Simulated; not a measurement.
According to PBE+D3(BJ) in a plane-wave PAW code, Cu in the fcc (Cu type) structure (Fm-3m) relaxes to a = 3.563 Å. Cu has 12 nearest neighbours from 2.52 Å (cuboctahedral).

Electronic character: metallic (no gap).

An equation-of-state fit gives a bulk modulus of 166 GPa. The relaxed-ion elastic constants in GPa are C11 = 209, C12 = 145, C44 = 98.8. The elastic constants imply a Debye temperature near 386 K.

Measured, for comparison: a (Å) 3.595 [static lattice; 0 K; as given in Gábor I. Csonka, John P. Perdew, Adrienn Ruzsinszky et al., Physical Review B (2009), arXiv:0903.4037] against 3.563; B₀ (GPa) 144 [static lattice; 0 K; as given in Daniel Mejia-Rodriguez, S. B. Trickey, Physical review. B. (2018), arXiv:1807.09216] against 166; C11 (GPa) 176 [0 K or low temperature; 0 K; as given in Cristiano Malica, Andrea Dal Corso, Journal of Physics Condensed Matter (2021), arXiv:2109.00459] against 209. The calculation is for a static lattice.

The PBE+D3(BJ) relaxation kept the symmetry of its start. The run is not spin-polarised. The pairwise dispersion correction was not fitted to metals. As this level gives no gap, shear constants depend on the k-mesh and smearing (Fermi–Dirac, 0.1 eV here).

Potentials: the later of the program's two PAW sets.
